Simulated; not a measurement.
**C₂HSi (doublet): wB97M-V, B2PLYP over a scan of the distance C2–Si3, cc-pVDZ**

Aim: run C₂HSi (doublet) with these functionals over a scan of the distance C2–Si3, and hold them against the top wave-function level at the same points.

Computed with an electronic-structure code, Gaussian basis. Level: cc-pVDZ, all electrons in the functionals, frozen cores in the correlation of double hybrids and RPA.

Plan: wB97M-V, B2PLYP, at 1.380 Å; 1.532 Å; 1.694 Å; 1.874 Å; 2.083 Å; 2.370 Å; 2.670 Å; 3.090 Å; 3.652 Å; 4.633 Å; 5.759 Å.

21 further runs of the same task are left out: 16 that didn't finish, 5 set aside as unsound or not needed.

## Step 1: The system

The geometry derives from a PBE0/def2-TZVP stationary point (not a proven minimum). One bond is set to the value named and the two fragments are kept rigid.

4 atoms, charge 0, spin multiplicity 2.

Atoms are counted from 1 here; the program's logs count them from 0.

Bond lengths: C1–C2 1.277 Å, C2–Si3 1.532 Å, Si3–H4 1.502 Å. Angles: C1–C2–Si3 166.4°, C2–Si3–H4 118.3°.

No dispersion term is added; wB97M-V holds VV10 nonlocal correlation.

The geometry shown and the zero of energy belong to the point 1.532 Å. The yardstick, UCCSDT(Q), and other wave-function levels (R restricted, U unrestricted, valence and pair active spaces) come from earlier runs.

## Step 2: wB97M-V, 1.380 Å

The input, in.yaml:

```yaml
crystal:
  periodic: [false, false, false]
  atoms:
    - {symbol: C, position_ang: [0.000000, -0.013741, 1.748997]}
    - {symbol: C, position_ang: [0.000000, 0.110609, 0.477952]}
    - {symbol: Si, position_ang: [0.000000, -0.081948, -0.888548]}
    - {symbol: H, position_ang: [0.000000, 1.129139, -1.777781]}
basis:
  gaussian: {orbitals: cc-pVDZ}
magnetization: {spin_polarized: true, initial_magnetization: 1}
hamiltonian: {xc: {name: wB97M-V}}
output: {forces: true, orbitals: {seedname: orbitals}}
```

On the command line:

```sh
> dft run in.yaml --threads 1 --pin off --events-out ev --progress --plain --max-ram 2393MiB
```

What it wrote, cut to the lines that bear on the results:

```text
Functional definition: wB97M-V
  name "wB97M-V"
  cite "Mardirossian & Head-Gordon, J. Chem. Phys. 144, 214110 (2016) doi:10.1063/1.4952647"
  cite "Becke, J. Chem. Phys. 107, 8554 (1997) doi:10.1063/1.475007"
  cite "Vydrov & Van Voorhis, J. Chem. Phys. 133, 244103 (2010) doi:10.1063/1.3521275"
  # Of w^i u^j: cxij and so on, Table III.
[...]
  gx(w, u) = 1 - cx + cx01*u + cx10*w
  gss(w, u) = css00 + css04*u^4 + css10*w + css20*w^2 + css43*w^4*u^3
  gos(w, u) = cos00 + cos10*w + (cos20 + cos21*u)*w^2 + (cos60 + cos61*u)*w^6
[...]
      + integral(e_c_pw_mod_opposite_spin*gos(b97_w_opposite, b97_u_opposite)) + vv10(b, c)
495 factors; integrals over basis functions are off by at most 1.2e-3 eV
161 factors; integrals over basis functions are off by at most 6.6e-6 eV
[...]
mean field -9957.30640926 eV, -365.9242612356 hartree, gradient 5.9e-5 eV, S^2 0.761660; 0 other end points of the search recorded, 0 dependent functions left out
[...]
reference -9957.30643981 eV, -365.9242623583 hartree; 14, 13 occupied and 37, 38 virtual orbitals, 495 factors
Total energy: -9957.30643981 eV, -365.9242623583 hartree
Atom 0 at     0.000000    -0.013741     1.748997 Å, force     0.000000    -0.115086     0.822916 eV/Å
Atom 1 at     0.000000     0.110609     0.477952 Å, force    -0.000000     3.266692    23.749738 eV/Å
Atom 2 at     0.000000    -0.081948    -0.888548 Å, force    -0.000000    -3.150747   -24.186102 eV/Å
Atom 3 at     0.000000     1.129139    -1.777781 Å, force     0.000000    -0.000859    -0.386553 eV/Å
Dipole moment:     0.000000    -0.026945    -0.747947 e Å
```

Run time: 8 s. Hardware: 1 thread of Arm Neoverse V2, shared host.

From the report: ⟨S²⟩ of the determinant 0.762 (pure doublet: 0.75).

## Step 3: wB97M-V, 1.532 Å

The input, in.yaml:

```yaml
crystal:
  periodic: [false, false, false]
  atoms:
    - {symbol: C, position_ang: [0.000000, -0.002124, 1.831440]}
    - {symbol: C, position_ang: [0.000000, 0.122226, 0.560395]}
    - {symbol: Si, position_ang: [0.000000, -0.091540, -0.956618]}
    - {symbol: H, position_ang: [0.000000, 1.119547, -1.845851]}
basis:
  gaussian: {orbitals: cc-pVDZ}
magnetization: {spin_polarized: true, initial_magnetization: 1}
hamiltonian: {xc: {name: wB97M-V}}
output: {forces: true, orbitals: {seedname: orbitals}}
```

Same command.

What it wrote:

```text
Functional definition: wB97M-V
  name "wB97M-V"
  cite "Mardirossian & Head-Gordon, J. Chem. Phys. 144, 214110 (2016) doi:10.1063/1.4952647"
  cite "Becke, J. Chem. Phys. 107, 8554 (1997) doi:10.1063/1.475007"
  cite "Vydrov & Van Voorhis, J. Chem. Phys. 133, 244103 (2010) doi:10.1063/1.3521275"
  # Of w^i u^j: cxij and so on, Table III.
  parameter omega = 0.3/bohr
  parameter cx = 0.15
  parameter cx01 = 1.007
  parameter cx10 = 0.259
  parameter css00 = 0.443
  parameter css04 = -1.437
  parameter css10 = -4.535
  parameter css20 = -3.390
  parameter css43 = 4.278
  parameter cos00 = 1.000
  parameter cos10 = 1.358
  parameter cos20 = 2.924
  parameter cos21 = -8.812
  parameter cos60 = -1.390
  parameter cos61 = 9.142
  parameter b = 6.0
  parameter c = 0.01
  gx(w, u) = 1 - cx + cx01*u + cx10*w
  gss(w, u) = css00 + css04*u^4 + css10*w + css20*w^2 + css43*w^4*u^3
  gos(w, u) = cos00 + cos10*w + (cos20 + cos21*u)*w^2 + (cos60 + cos61*u)*w^6
  exchange = spin_sum(e_x_unif_sr(omega)*gx(b97_w, b97_u_x)) + cx*exact_x_sr(omega) + exact_x_lr(omega)
  correlation = spin_sum(e_c_pw_mod_same_spin*gss(b97_w, b97_u_same))
      + integral(e_c_pw_mod_opposite_spin*gos(b97_w_opposite, b97_u_opposite)) + vv10(b, c)
495 factors; integrals over basis functions are off by at most 1.3e-3 eV
161 factors; integrals over basis functions are off by at most 7.8e-6 eV
mean field evaluation 1: about -9955.3074 eV, gradient 2.6e1 eV
mean field evaluation 2: about -9953.8726 eV, gradient 3.1e1 eV
mean field evaluation 4: about -9959.6464 eV, gradient 2.5e0 eV
mean field evaluation 8: about -9959.7404 eV, gradient 1.1e-1 eV
mean field evaluation 16: about -9959.7409 eV, gradient 1.9e-3 eV
mean field -9959.74090150 eV, -366.0137271751 hartree, gradient 5.6e-5 eV, S^2 0.761836; 0 other end points of the search recorded, 0 dependent functions left out
the calculation of the forces begins
reference -9959.74093241 eV, -366.0137283114 hartree; 14, 13 occupied and 37, 38 virtual orbitals, 495 factors
Total energy: -9959.74093241 eV, -366.0137283114 hartree
Atom 0 at     0.000000    -0.002124     1.831440 Å, force     0.000000    -0.114271     0.819103 eV/Å
Atom 1 at     0.000000     0.122226     0.560395 Å, force    -0.000000     1.254288     8.060363 eV/Å
Atom 2 at     0.000000    -0.091540    -0.956618 Å, force     0.000000    -1.192269    -8.665975 eV/Å
Atom 3 at     0.000000     1.119547    -1.845851 Å, force     0.000000     0.052253    -0.213491 eV/Å
Dipole moment:     0.000000    -0.027659    -0.896196 e Å
```

It took 8 s on 1 thread of Arm Neoverse V2, shared host.

From the report: ⟨S²⟩ of the determinant 0.762 (pure doublet: 0.75).

## Step 4: wB97M-V, 1.694 Å

The input, in.yaml:

```yaml
crystal:
  periodic: [false, false, false]
  atoms:
    - {symbol: C, position_ang: [0.000000, 0.010293, 1.919554]}
    - {symbol: C, position_ang: [0.000000, 0.134643, 0.648509]}
    - {symbol: Si, position_ang: [0.000000, -0.101792, -1.029371]}
    - {symbol: H, position_ang: [0.000000, 1.109295, -1.918604]}
basis:
  gaussian: {orbitals: cc-pVDZ}
magnetization: {spin_polarized: true, initial_magnetization: 1}
hamiltonian: {xc: {name: wB97M-V}}
output: {forces: true, orbitals: {seedname: orbitals}}
```

Launched as before.

What it wrote:

```text
Functional definition: wB97M-V
  name "wB97M-V"
  cite "Mardirossian & Head-Gordon, J. Chem. Phys. 144, 214110 (2016) doi:10.1063/1.4952647"
  cite "Becke, J. Chem. Phys. 107, 8554 (1997) doi:10.1063/1.475007"
  cite "Vydrov & Van Voorhis, J. Chem. Phys. 133, 244103 (2010) doi:10.1063/1.3521275"
  # Of w^i u^j: cxij and so on, Table III.
  parameter omega = 0.3/bohr
  parameter cx = 0.15
  parameter cx01 = 1.007
  parameter cx10 = 0.259
  parameter css00 = 0.443
  parameter css04 = -1.437
  parameter css10 = -4.535
  parameter css20 = -3.390
  parameter css43 = 4.278
  parameter cos00 = 1.000
  parameter cos10 = 1.358
  parameter cos20 = 2.924
  parameter cos21 = -8.812
  parameter cos60 = -1.390
  parameter cos61 = 9.142
  parameter b = 6.0
  parameter c = 0.01
  gx(w, u) = 1 - cx + cx01*u + cx10*w
  gss(w, u) = css00 + css04*u^4 + css10*w + css20*w^2 + css43*w^4*u^3
  gos(w, u) = cos00 + cos10*w + (cos20 + cos21*u)*w^2 + (cos60 + cos61*u)*w^6
  exchange = spin_sum(e_x_unif_sr(omega)*gx(b97_w, b97_u_x)) + cx*exact_x_sr(omega) + exact_x_lr(omega)
  correlation = spin_sum(e_c_pw_mod_same_spin*gss(b97_w, b97_u_same))
      + integral(e_c_pw_mod_opposite_spin*gos(b97_w_opposite, b97_u_opposite)) + vv10(b, c)
495 factors; integrals over basis functions are off by at most 1.3e-3 eV
161 factors; integrals over basis functions are off by at most 6.7e-6 eV
mean field evaluation 1: about -9955.5496 eV, gradient 2.6e1 eV
mean field evaluation 2: about -9949.7119 eV, gradient 4.0e1 eV
mean field evaluation 4: about -9960.3193 eV, gradient 2.4e0 eV
mean field evaluation 8: about -9960.4125 eV, gradient 1.6e-1 eV
mean field evaluation 16: about -9960.4146 eV, gradient 8.3e-3 eV
mean field evaluation 32: about -9960.1094 eV, gradient 1.7e0 eV
mean field -9960.41462912 eV, -366.0384862088 hartree, gradient 2.3e-5 eV, S^2 0.762803; 4 other end points of the search recorded, 0 dependent functions left out
the calculation of the forces begins
reference -9960.41466047 eV, -366.0384873606 hartree; 14, 13 occupied and 37, 38 virtual orbitals, 495 factors
Total energy: -9960.41466047 eV, -366.0384873606 hartree
Atom 0 at     0.000000     0.010293     1.919554 Å, force     0.000000    -0.124983     0.842338 eV/Å
Atom 1 at     0.000000     0.134643     0.648509 Å, force    -0.000000     0.245117    -0.474359 eV/Å
Atom 2 at     0.000000    -0.101792    -1.029371 Å, force    -0.000000    -0.261386    -0.314181 eV/Å
Atom 3 at     0.000000     1.109295    -1.918604 Å, force     0.000000     0.141252    -0.053798 eV/Å
Dipole moment:     0.000000    -0.028944    -1.035461 e Å
```

Run time: 10 s. Hardware: 1 thread of Arm Neoverse V2, shared host.

From the report: ⟨S²⟩ of the determinant 0.763 (pure doublet: 0.75).

From 1.532 Å: -15.5 kcal/mol.

## Step 5: wB97M-V, 1.874 Å

The input, in.yaml:

```yaml
crystal:
  periodic: [false, false, false]
  atoms:
    - {symbol: C, position_ang: [0.000000, 0.024015, 2.016936]}
    - {symbol: C, position_ang: [0.000000, 0.148365, 0.745891]}
    - {symbol: Si, position_ang: [0.000000, -0.113122, -1.109776]}
    - {symbol: H, position_ang: [0.000000, 1.097965, -1.999009]}
basis:
  gaussian: {orbitals: cc-pVDZ}
magnetization: {spin_polarized: true, initial_magnetization: 1}
hamiltonian: {xc: {name: wB97M-V}}
output: {orbitals: {seedname: orbitals}}
```

The command is unchanged.

What it wrote, cut to the lines that bear on the results:

```text
Functional definition: wB97M-V
  name "wB97M-V"
  cite "Mardirossian & Head-Gordon, J. Chem. Phys. 144, 214110 (2016) doi:10.1063/1.4952647"
  cite "Becke, J. Chem. Phys. 107, 8554 (1997) doi:10.1063/1.475007"
  cite "Vydrov & Van Voorhis, J. Chem. Phys. 133, 244103 (2010) doi:10.1063/1.3521275"
  # Of w^i u^j: cxij and so on, Table III.
[...]
  gx(w, u) = 1 - cx + cx01*u + cx10*w
[...]
495 factors; integrals over basis functions are off by at most 1.4e-3 eV
161 factors; integrals over basis functions are off by at most 7.7e-6 eV
[...]
mean field -9960.06788576 eV, -366.0257436253 hartree, gradient 2.1e-5 eV, S^2 0.766285; 5 other end points of the search recorded, 0 dependent functions left out
reference -9960.06791759 eV, -366.0257447948 hartree; 14, 13 occupied and 37, 38 virtual orbitals, 495 factors
Total energy: -9960.06791759 eV, -366.0257447948 hartree
```

Run time: 13 s. Hardware: 1 thread of Arm Neoverse V2, shared host.

From the report: ⟨S²⟩ of the determinant 0.766 (pure doublet: 0.75).

From 1.532 Å: -7.5 kcal/mol.

## Step 6: wB97M-V, 2.083 Å

The input, in.yaml:

```yaml
crystal:
  periodic: [false, false, false]
  atoms:
    - {symbol: C, position_ang: [0.000000, 0.039989, 2.130295]}
    - {symbol: C, position_ang: [0.000000, 0.164339, 0.859250]}
    - {symbol: Si, position_ang: [0.000000, -0.126311, -1.203372]}
    - {symbol: H, position_ang: [0.000000, 1.084776, -2.092605]}
basis:
  gaussian: {orbitals: cc-pVDZ}
magnetization: {spin_polarized: true, initial_magnetization: 1}
hamiltonian: {xc: {name: wB97M-V}}
output: {orbitals: {seedname: orbitals}}
```

Launched as before.

What it wrote, cut to the lines that bear on the results:

```text
Functional definition: wB97M-V
  name "wB97M-V"
  cite "Mardirossian & Head-Gordon, J. Chem. Phys. 144, 214110 (2016) doi:10.1063/1.4952647"
  cite "Becke, J. Chem. Phys. 107, 8554 (1997) doi:10.1063/1.475007"
  cite "Vydrov & Van Voorhis, J. Chem. Phys. 133, 244103 (2010) doi:10.1063/1.3521275"
  # Of w^i u^j: cxij and so on, Table III.
[...]
  gx(w, u) = 1 - cx + cx01*u + cx10*w
[...]
496 factors; integrals over basis functions are off by at most 1.1e-3 eV
161 factors; integrals over basis functions are off by at most 1.3e-5 eV
[...]
mean field -9959.27631987 eV, -365.9966541152 hartree, gradient 1.4e-5 eV, S^2 0.763035; 5 other end points of the search recorded, 0 dependent functions left out
reference -9959.27635217 eV, -365.9966553024 hartree; 14, 13 occupied and 37, 38 virtual orbitals, 496 factors
Total energy: -9959.27635217 eV, -365.9966553024 hartree
```

It took 15 s on 1 thread of Arm Neoverse V2, shared host.

From the report: ⟨S²⟩ of the determinant 0.763 (pure doublet: 0.75).

From 1.532 Å: +10.7 kcal/mol.

## Step 7: wB97M-V, 2.370 Å

The input, in.yaml:

```yaml
crystal:
  periodic: [false, false, false]
  atoms:
    - {symbol: C, position_ang: [0.000000, 0.061924, 2.285960]}
    - {symbol: C, position_ang: [0.000000, 0.186274, 1.014915]}
    - {symbol: Si, position_ang: [0.000000, -0.144422, -1.331899]}
    - {symbol: H, position_ang: [0.000000, 1.066665, -2.221132]}
basis:
  gaussian: {orbitals: cc-pVDZ}
magnetization: {spin_polarized: true, initial_magnetization: 1}
hamiltonian: {xc: {name: wB97M-V}}
output: {orbitals: {seedname: orbitals}}
```

Launched as before.

What it wrote, cut to the lines that bear on the results:

```text
Functional definition: wB97M-V
  name "wB97M-V"
  cite "Mardirossian & Head-Gordon, J. Chem. Phys. 144, 214110 (2016) doi:10.1063/1.4952647"
  cite "Becke, J. Chem. Phys. 107, 8554 (1997) doi:10.1063/1.475007"
  cite "Vydrov & Van Voorhis, J. Chem. Phys. 133, 244103 (2010) doi:10.1063/1.3521275"
  # Of w^i u^j: cxij and so on, Table III.
[...]
  gx(w, u) = 1 - cx + cx01*u + cx10*w
[...]
496 factors; integrals over basis functions are off by at most 1.2e-3 eV
161 factors; integrals over basis functions are off by at most 2.0e-5 eV
[...]
mean field -9958.26911353 eV, -365.9596399649 hartree, gradient 4.6e-6 eV, S^2 0.756872; 4 other end points of the search recorded, 0 dependent functions left out
reference -9958.26914651 eV, -365.9596411771 hartree; 14, 13 occupied and 37, 38 virtual orbitals, 496 factors
Total energy: -9958.26914651 eV, -365.9596411771 hartree
```

Wall time 14 s (1 thread of Arm Neoverse V2, shared host).

From the report: ⟨S²⟩ of the determinant 0.757 (pure doublet: 0.75).

From 1.532 Å: +33.9 kcal/mol.

## Step 8: wB97M-V, 2.670 Å

The input, in.yaml:

```yaml
crystal:
  periodic: [false, false, false]
  atoms:
    - {symbol: C, position_ang: [0.000000, 0.084853, 2.448677]}
    - {symbol: C, position_ang: [0.000000, 0.209203, 1.177632]}
    - {symbol: Si, position_ang: [0.000000, -0.163354, -1.466248]}
    - {symbol: H, position_ang: [0.000000, 1.047733, -2.355481]}
basis:
  gaussian: {orbitals: cc-pVDZ}
magnetization: {spin_polarized: true, initial_magnetization: 1}
hamiltonian: {xc: {name: wB97M-V}}
output: {forces: true, orbitals: {seedname: orbitals}}
```

Launched as before.

What it wrote:

```text
Functional definition: wB97M-V
  name "wB97M-V"
  cite "Mardirossian & Head-Gordon, J. Chem. Phys. 144, 214110 (2016) doi:10.1063/1.4952647"
  cite "Becke, J. Chem. Phys. 107, 8554 (1997) doi:10.1063/1.475007"
  cite "Vydrov & Van Voorhis, J. Chem. Phys. 133, 244103 (2010) doi:10.1063/1.3521275"
  # Of w^i u^j: cxij and so on, Table III.
  parameter omega = 0.3/bohr
  parameter cx = 0.15
  parameter cx01 = 1.007
  parameter cx10 = 0.259
  parameter css00 = 0.443
  parameter css04 = -1.437
  parameter css10 = -4.535
  parameter css20 = -3.390
  parameter css43 = 4.278
  parameter cos00 = 1.000
  parameter cos10 = 1.358
  parameter cos20 = 2.924
  parameter cos21 = -8.812
  parameter cos60 = -1.390
  parameter cos61 = 9.142
  parameter b = 6.0
  parameter c = 0.01
  gx(w, u) = 1 - cx + cx01*u + cx10*w
  gss(w, u) = css00 + css04*u^4 + css10*w + css20*w^2 + css43*w^4*u^3
  gos(w, u) = cos00 + cos10*w + (cos20 + cos21*u)*w^2 + (cos60 + cos61*u)*w^6
  exchange = spin_sum(e_x_unif_sr(omega)*gx(b97_w, b97_u_x)) + cx*exact_x_sr(omega) + exact_x_lr(omega)
  correlation = spin_sum(e_c_pw_mod_same_spin*gss(b97_w, b97_u_same))
      + integral(e_c_pw_mod_opposite_spin*gos(b97_w_opposite, b97_u_opposite)) + vv10(b, c)
497 factors; integrals over basis functions are off by at most 1.2e-3 eV
161 factors; integrals over basis functions are off by at most 2.8e-5 eV
mean field evaluation 1: about -9945.5579 eV, gradient 3.2e1 eV
mean field evaluation 2: about -9809.6444 eV, gradient 1.0e2 eV
mean field evaluation 4: about -9956.5862 eV, gradient 3.3e0 eV
mean field evaluation 8: about -9957.1576 eV, gradient 7.2e-1 eV
mean field evaluation 16: about -9957.2744 eV, gradient 1.1e-1 eV
mean field evaluation 32: about -9957.3741 eV, gradient 3.3e-5 eV
mean field -9957.37405944 eV, -365.9267473337 hartree, gradient 2.7e-6 eV, S^2 0.763611; 4 other end points of the search recorded, 0 dependent functions left out
the calculation of the forces begins
reference -9957.37409329 eV, -365.9267485777 hartree; 14, 13 occupied and 37, 38 virtual orbitals, 497 factors
Total energy: -9957.37409329 eV, -365.9267485777 hartree
Atom 0 at     0.000000     0.084853     2.448677 Å, force     0.000000    -0.332661     1.870545 eV/Å
Atom 1 at     0.000000     0.209203     1.177632 Å, force    -0.000000     0.557247    -4.668903 eV/Å
Atom 2 at     0.000000    -0.163354    -1.466248 Å, force     0.000000    -1.334412     2.419186 eV/Å
Atom 3 at     0.000000     1.047733    -2.355481 Å, force    -0.000000     1.109825     0.379172 eV/Å
Dipole moment:    -0.000000     0.075415    -1.361554 e Å
```

Run time: 16 s. Hardware: 1 thread of Arm Neoverse V2, shared host.

From the report: ⟨S²⟩ of the determinant 0.764 (pure doublet: 0.75).

From 1.532 Å: +54.6 kcal/mol.

## Step 9: wB97M-V, 3.090 Å

The input, in.yaml:

```yaml
crystal:
  periodic: [false, false, false]
  atoms:
    - {symbol: C, position_ang: [0.000000, -0.180454, 2.705478]}
    - {symbol: C, position_ang: [0.000000, -0.056104, 1.434433]}
    - {symbol: Si, position_ang: [0.000000, -0.487265, -1.625339]}
    - {symbol: H, position_ang: [0.000000, 0.723822, -2.514572]}
basis:
  gaussian: {orbitals: cc-pVDZ}
magnetization: {spin_polarized: true, initial_magnetization: 1}
hamiltonian: {xc: {name: wB97M-V}}
output: {forces: true, orbitals: {seedname: orbitals}}
```

Launched as before.

What it wrote:

```text
Functional definition: wB97M-V
  name "wB97M-V"
  cite "Mardirossian & Head-Gordon, J. Chem. Phys. 144, 214110 (2016) doi:10.1063/1.4952647"
  cite "Becke, J. Chem. Phys. 107, 8554 (1997) doi:10.1063/1.475007"
  cite "Vydrov & Van Voorhis, J. Chem. Phys. 133, 244103 (2010) doi:10.1063/1.3521275"
  # Of w^i u^j: cxij and so on, Table III.
  parameter omega = 0.3/bohr
  parameter cx = 0.15
  parameter cx01 = 1.007
  parameter cx10 = 0.259
  parameter css00 = 0.443
  parameter css04 = -1.437
  parameter css10 = -4.535
  parameter css20 = -3.390
  parameter css43 = 4.278
  parameter cos00 = 1.000
  parameter cos10 = 1.358
  parameter cos20 = 2.924
  parameter cos21 = -8.812
  parameter cos60 = -1.390
  parameter cos61 = 9.142
  parameter b = 6.0
  parameter c = 0.01
  gx(w, u) = 1 - cx + cx01*u + cx10*w
  gss(w, u) = css00 + css04*u^4 + css10*w + css20*w^2 + css43*w^4*u^3
  gos(w, u) = cos00 + cos10*w + (cos20 + cos21*u)*w^2 + (cos60 + cos61*u)*w^6
  exchange = spin_sum(e_x_unif_sr(omega)*gx(b97_w, b97_u_x)) + cx*exact_x_sr(omega) + exact_x_lr(omega)
  correlation = spin_sum(e_c_pw_mod_same_spin*gss(b97_w, b97_u_same))
      + integral(e_c_pw_mod_opposite_spin*gos(b97_w_opposite, b97_u_opposite)) + vv10(b, c)
498 factors; integrals over basis functions are off by at most 1.2e-3 eV
161 factors; integrals over basis functions are off by at most 3.5e-5 eV
mean field evaluation 1: about -9942.2451 eV, gradient 3.4e1 eV
mean field evaluation 2: about -9765.9850 eV, gradient 1.1e2 eV
mean field evaluation 4: about -9955.6505 eV, gradient 4.1e0 eV
mean field evaluation 8: about -9956.1181 eV, gradient 6.6e-1 eV
mean field evaluation 16: about -9956.2203 eV, gradient 4.7e-2 eV
mean field evaluation 32: about -9956.2678 eV, gradient 1.1e0 eV
mean field evaluation 64: about -9955.8127 eV, gradient 4.0e0 eV
mean field -9956.37785783 eV, -365.8901375999 hartree, gradient 6.5e-7 eV, S^2 0.948586; 4 other end points of the search recorded, 0 dependent functions left out
the calculation of the forces begins
reference -9956.37789268 eV, -365.8901388807 hartree; 14, 13 occupied and 37, 38 virtual orbitals, 498 factors
Total energy: -9956.37789268 eV, -365.8901388807 hartree
Atom 0 at     0.000000    -0.180454     2.705478 Å, force     0.000000    -0.292505     2.135636 eV/Å
Atom 1 at     0.000000    -0.056104     1.434433 Å, force     0.000000     0.353178    -4.009906 eV/Å
Atom 2 at     0.000000    -0.487265    -1.625339 Å, force     0.000000    -0.915446     1.769038 eV/Å
Atom 3 at     0.000000     0.723822    -2.514572 Å, force     0.000000     0.854773     0.105232 eV/Å
Dipole moment:    -0.000000    -0.008582    -1.576413 e Å
```

Wall time 34 s (1 thread of Arm Neoverse V2, shared host).

From the report: ⟨S²⟩ of the determinant 0.949 (pure doublet: 0.75).

From 1.532 Å: +77.6 kcal/mol.

(Part 1 of 3 ends here.)
